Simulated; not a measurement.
**SiPNH (quartet): one geometry, many settings**

What do other methods and options give for SiPNH (quartet) at this geometry, and how long do they take?

The runs use an electronic-structure code, Gaussian basis; the settings change from run to run.

31 further runs of the same task are left out: 16 that didn't finish, 15 set aside as unsound or not needed.

### Step 1. The system

The geometry is a PBE0/def2-TZVP stationary point (not a proven minimum).

4 atoms, charge 0, spin multiplicity 4.

Atoms are counted from 1 here; the program's logs count them from 0.

Bond lengths: N1–Si2 1.684 Å, Si2–P3 2.147 Å, Si2–H4 1.486 Å. Angles: N1–Si2–P3 124.6°, N1–Si2–H4 115.7°, P3–Si2–H4 119.7°.

Geometry (Å):

```xyz
4
charge 0, multiplicity 4
N     0.00000   -0.65368    1.90891
Si    0.00000    0.42494    0.61545
P     0.00000   -0.15043   -1.45312
H     0.00000    1.86583    0.97824
```

### Step 2. NEVPT2(9,6)/6-31G

in.yaml

```yaml
crystal:
  periodic: [false, false, false]
  atoms:
    - {symbol: N, position_ang: [0.000000, -0.653684, 1.908908]}
    - {symbol: Si, position_ang: [0.000000, 0.424943, 0.615445]}
    - {symbol: P, position_ang: [0.000000, -0.150432, -1.453120]}
    - {symbol: H, position_ang: [0.000000, 1.865832, 0.978241]}
basis:
  gaussian: {orbitals: 6-31G}
magnetization: {spin_polarized: false, initial_magnetization: 3}
hamiltonian: {pseudopotentials: {relativity: none}}
correlation: {method: sc_nevpt2, electrons: outside_noble_gas, active_space: {window: {electrons: 9, orbitals: 6}}}
```

On the command line:

```bash
dft run in.yaml --threads 1 --pin off --events-out ev --progress --plain --max-ram 2393MiB
```

Log, cut to the lines that bear on the results:

```text
Functional definition: HF
  name "HF"
  cite "Fock, Z. Phys. 61, 126 (1930) doi:10.1007/BF01340294"
  parent pbe
[...]
444 factors; integrals over basis functions are off by at most 2.0e-4 eV
[...]
mean field -18624.97027431 eV, -684.4550331225 hartree, gradient 3.4e-6 eV, S^2 3.750000; 15 other end points of the search recorded, 0 dependent functions left out
reference -18624.97027431 eV, -684.4550331225 hartree; 20, 17 occupied and 17, 20 virtual orbitals, 444 factors
state -18624.99663263 eV, -684.4560017730 hartree
state -18624.99663263 eV, -684.4560017730 hartree; corrected -18628.99701103 eV, -684.6030129677 hartree
state -18624.85510020 eV, -684.4508005523 hartree
state -18624.85510020 eV, -684.4508005523 hartree; corrected -18629.36961844 eV, -684.6167060374 hartree
state -18624.85510020 eV, -684.4508005523 hartree; corrected -18629.36961844 eV, -684.6167060374 hartree
the orbitals are reached from a further start. From the first start the search ends at -18624.99663230 eV, -684.4560017608 hartree
WARN: the results are in doubt because another end's mean lies 0.142 eV lower, and its corrected mean 0.373 eV higher
Total energy: -18629.36961844 eV, -684.6167060374 hartree
In doubt: another end's mean lies 0.142 eV lower, and its corrected mean 0.373 eV higher
```

Wall time 15 s (1 thread of Intel Xeon at 2.50GHz, shared host).

From the report: 12 determinants; active occupations 2.00, 2.00, 2.00, 1.00, 1.00, 1.00. Mind the lines of doubt at the end of the log.

### Step 3. CCSD(T) on UHF/STO-3G

in.yaml

```yaml
crystal:
  periodic: [false, false, false]
  atoms:
    - {symbol: N, position_ang: [0.000000, -0.653684, 1.908908]}
    - {symbol: Si, position_ang: [0.000000, 0.424943, 0.615445]}
    - {symbol: P, position_ang: [0.000000, -0.150432, -1.453120]}
    - {symbol: H, position_ang: [0.000000, 1.865832, 0.978241]}
basis:
  gaussian: {orbitals: STO-3G}
magnetization: {spin_polarized: true, initial_magnetization: 3}
correlation: {method: ccsd_t, electrons: valence, diis_vectors: 1}
scf: {omitted_lower_state_checks: [cluster_reference]}
output: {forces: true}
```

The command is unchanged.

Log, cut to the lines that bear on the results:

```text
Functional definition: HF
  name "HF"
  cite "Fock, Z. Phys. 61, 126 (1930) doi:10.1007/BF01340294"
  parent pbe
[...]
267 factors; integrals over basis functions are off by at most 2.1e-5 eV
[...]
mean field -18415.73584266 eV, -676.7658095838 hartree, gradient 1.8e-6 eV, S^2 4.395202; 3 other end points of the search recorded, 0 dependent functions left out
11 core orbitals not correlated: weight in the atoms' cores, before any rotation towards them, 1.000 or more for the frozen orbitals, at most 0.000 for the correlated occupied ones
reference -18415.73584266 eV, -676.7658095838 hartree; 9, 6 occupied and 4, 7 virtual orbitals, 267 factors
second order -1.47424753 eV of doubles, -0.00000000 eV of singles
cycle   1  -1.86724480 eV  change   -3.9e-1 eV  update   8.0e-2
[...]
cycle  36  -2.59230825 eV  change    6.9e-7 eV  update   1.5e-6
perturbative correction -0.05442304 eV, -0.0020000099 hartree
[...]
Total energy: -18418.38257395 eV, -676.8630751647 hartree
Atom 0 at     0.000000    -0.653684     1.908908 Å, force     0.000000    -1.166907     1.504100 eV/Å
Atom 1 at     0.000000     0.424943     0.615445 Å, force    -0.000000     1.824808    -1.213602 eV/Å
Atom 2 at     0.000000    -0.150432    -1.453120 Å, force    -0.000000    -0.008588    -0.155625 eV/Å
Atom 3 at     0.000000     1.865832     0.978241 Å, force    -0.000000    -0.649313    -0.134873 eV/Å
Dipole moment:     0.000000     0.217109    -0.347420 e Å
Checks for a lower state left out: cluster_reference
```

It took 2.5 s on 1 thread of Intel Xeon at 2.50GHz, shared host.

From the report: ⟨S²⟩ of the determinant 4.395 (pure quartet: 3.75); correlation -2.6467 eV; T1 0.050; largest double amplitude 0.21. The determinant is far from a pure spin state, so its energy mixes those of several spin states (harmless only where they are near-degenerate, as at dissociation).

### Step 4. MRCISD+Q(5,4)/6-31G

in.yaml

```yaml
crystal:
  periodic: [false, false, false]
  atoms:
    - {symbol: N, position_ang: [0.000000, -0.653684, 1.908908]}
    - {symbol: Si, position_ang: [0.000000, 0.424943, 0.615445]}
    - {symbol: P, position_ang: [0.000000, -0.150432, -1.453120]}
    - {symbol: H, position_ang: [0.000000, 1.865832, 0.978241]}
basis:
  gaussian: {orbitals: 6-31G}
magnetization: {spin_polarized: false, initial_magnetization: 3}
correlation: {method: fic_mrcisd_q, electrons: valence, active_space: {window: {electrons: 5, orbitals: 4}, states: [{multiplicity: 4, weights: [0.5, 1]}]}}
```

Same command.

Log:

```text
Functional definition: HF
  name "HF"
  cite "Fock, Z. Phys. 61, 126 (1930) doi:10.1007/BF01340294"
  parent pbe
  exchange = exact_x
  correlation = 0
797 factors; integrals over basis functions are off by at most 5.5e-8 eV
mean field evaluation 1: about -18616.9963 eV, gradient 3.9e1 eV
mean field evaluation 2: about -18617.0837 eV, gradient 3.9e1 eV
mean field evaluation 4: about -18622.0318 eV, gradient 2.1e1 eV
mean field evaluation 8: about -18624.8093 eV, gradient 6.5e-1 eV
mean field evaluation 16: about -18624.8266 eV, gradient 2.4e-6 eV
mean field evaluation 32: about -18624.8266 eV, gradient 1.1e-6 eV
mean field evaluation 64: about -18623.2697 eV, gradient 1.8e-2 eV
mean field evaluation 96: about -18620.6875 eV, gradient 5.2e0 eV
mean field evaluation 128: about -18623.7419 eV, gradient 9.7e-1 eV
mean field evaluation 160: about -18624.9635 eV, gradient 4.9e-1 eV
mean field evaluation 192: about -18624.1084 eV, gradient 7.3e0 eV
mean field evaluation 224: about -18620.4878 eV, gradient 7.2e0 eV
mean field evaluation 256: about -18623.2697 eV, gradient 2.3e-6 eV
mean field -18624.97050998 eV, -684.4550417834 hartree, gradient 4.2e-6 eV, S^2 3.750000; 15 other end points of the search recorded, 0 dependent functions left out
reference -18624.97050998 eV, -684.4550417834 hartree; 20, 17 occupied and 17, 20 virtual orbitals, 797 factors
state -18624.83691217 eV, -684.4501321544 hartree
state -18623.62072175 eV, -684.4054379808 hartree
contracted CI cycle   1: correlation 0.00000000 eV, 0.0000000000 hartree, residual 1.55e1 eV
contracted CI cycle   2: correlation -4.39925820 eV, -0.1616697570 hartree, residual 3.06e0 eV
contracted CI cycle   3: correlation -4.66393096 eV, -0.1713963015 hartree, residual 1.19e0 eV
contracted CI cycle   4: correlation -4.70243771 eV, -0.1728113983 hartree, residual 5.10e-1 eV
contracted CI cycle   5: correlation -4.71025292 eV, -0.1730986021 hartree, residual 2.37e-1 eV
contracted CI cycle   6: correlation -4.71179727 eV, -0.1731553559 hartree, residual 8.33e-2 eV
contracted CI cycle   7: correlation -4.71196791 eV, -0.1731616267 hartree, residual 3.28e-2 eV
contracted CI cycle   8: correlation -4.71199937 eV, -0.1731627828 hartree, residual 1.38e-2 eV
contracted CI cycle   9: correlation -4.71200528 eV, -0.1731630003 hartree, residual 6.17e-3 eV
contracted CI cycle  10: correlation -4.71200647 eV, -0.1731630439 hartree, residual 2.72e-3 eV
contracted CI cycle  11: correlation -4.71200671 eV, -0.1731630528 hartree, residual 1.15e-3 eV
state -18624.83691217 eV, -684.4501321544 hartree; corrected -18630.18314261 eV, -684.6466024994 hartree
contracted CI cycle   1: correlation 0.00000000 eV, 0.0000000000 hartree, residual 1.50e1 eV
contracted CI cycle   2: correlation -4.08541429 eV, -0.1501362061 hartree, residual 2.50e0 eV
contracted CI cycle   3: correlation -4.24319654 eV, -0.1559345965 hartree, residual 1.02e0 eV
contracted CI cycle   4: correlation -4.26731802 eV, -0.1568210447 hartree, residual 3.47e-1 eV
contracted CI cycle   5: correlation -4.27135857 eV, -0.1569695324 hartree, residual 1.76e-1 eV
contracted CI cycle   6: correlation -4.27229572 eV, -0.1570039719 hartree, residual 7.76e-2 eV
contracted CI cycle   7: correlation -4.27247421 eV, -0.1570105313 hartree, residual 3.36e-2 eV
contracted CI cycle   8: correlation -4.27250856 eV, -0.1570117937 hartree, residual 1.33e-2 eV
contracted CI cycle   9: correlation -4.27251423 eV, -0.1570120018 hartree, residual 5.45e-3 eV
contracted CI cycle  10: correlation -4.27251513 eV, -0.1570120351 hartree, residual 2.35e-3 eV
contracted CI cycle  11: correlation -4.27251534 eV, -0.1570120427 hartree, residual 1.14e-3 eV
state -18623.62072175 eV, -684.4054379808 hartree; corrected -18628.36702629 eV, -684.5798614554 hartree
state -18624.61651713 eV, -684.4420327859 hartree
state -18623.15905698 eV, -684.3884721134 hartree
contracted CI cycle   1: correlation 0.00000000 eV, 0.0000000000 hartree, residual 1.70e1 eV
contracted CI cycle   2: correlation -4.75724926 eV, -0.1748256858 hartree, residual 3.83e0 eV
contracted CI cycle   3: correlation -5.12767448 eV, -0.1884385614 hartree, residual 1.58e0 eV
contracted CI cycle   4: correlation -5.19279048 eV, -0.1908315305 hartree, residual 7.05e-1 eV
contracted CI cycle   5: correlation -5.20647312 eV, -0.1913343580 hartree, residual 3.31e-1 eV
contracted CI cycle   6: correlation -5.20907358 eV, -0.1914299233 hartree, residual 1.14e-1 eV
contracted CI cycle   7: correlation -5.20939973 eV, -0.1914419090 hartree, residual 4.16e-2 eV
contracted CI cycle   8: correlation -5.20944166 eV, -0.1914434498 hartree, residual 1.64e-2 eV
contracted CI cycle   9: correlation -5.20944896 eV, -0.1914437182 hartree, residual 6.37e-3 eV
contracted CI cycle  10: correlation -5.20945010 eV, -0.1914437599 hartree, residual 2.64e-3 eV
contracted CI cycle  11: correlation -5.20945030 eV, -0.1914437675 hartree, residual 1.21e-3 eV
contracted CI cycle  12: correlation -5.20945035 eV, -0.1914437693 hartree, residual 5.57e-4 eV
state -18624.61651713 eV, -684.4420327859 hartree; corrected -18630.54143031 eV, -684.6597693295 hartree
contracted CI cycle   1: correlation 0.00000000 eV, 0.0000000000 hartree, residual 1.65e1 eV
contracted CI cycle   2: correlation -4.49489544 eV, -0.1651843605 hartree, residual 3.06e0 eV
contracted CI cycle   3: correlation -4.71009959 eV, -0.1730929674 hartree, residual 9.07e-1 eV
contracted CI cycle   4: correlation -4.73029579 eV, -0.1738351640 hartree, residual 3.44e-1 eV
contracted CI cycle   5: correlation -4.73364189 eV, -0.1739581308 hartree, residual 1.41e-1 eV
contracted CI cycle   6: correlation -4.73419967 eV, -0.1739786291 hartree, residual 5.31e-2 eV
contracted CI cycle   7: correlation -4.73428483 eV, -0.1739817585 hartree, residual 2.33e-2 eV
contracted CI cycle   8: correlation -4.73430208 eV, -0.1739823923 hartree, residual 9.89e-3 eV
contracted CI cycle   9: correlation -4.73430496 eV, -0.1739824983 hartree, residual 4.05e-3 eV
contracted CI cycle  10: correlation -4.73430541 eV, -0.1739825148 hartree, residual 1.65e-3 eV
state -18623.15905698 eV, -684.3884721134 hartree; corrected -18628.42772515 eV, -684.5820920974 hartree
state -18624.61651713 eV, -684.4420327859 hartree; corrected -18630.54143031 eV, -684.6597693295 hartree
state -18623.15905698 eV, -684.3884721134 hartree; corrected -18628.42772515 eV, -684.5820920974 hartree
the orbitals are reached from a further start. From the first start the search ends at -18624.02611381 eV, -684.4203358642 hartree
WARN: the results are in doubt because another end's mean lies 0.381 eV lower, and its corrected mean 0.160 eV higher
Total energy: -18629.13229354 eV, -684.6079845081 hartree
In doubt: another end's mean lies 0.381 eV lower, and its corrected mean 0.160 eV higher
```

It took 19 s on 1 thread of Intel Xeon at 2.50GHz, shared host.

From the report: 2 determinants; active occupations (of the averaged states) 1.67, 1.33, 1.00, 1.00. Mind the lines of doubt at the end of the log.

(Part 1 of 2 ends here.)
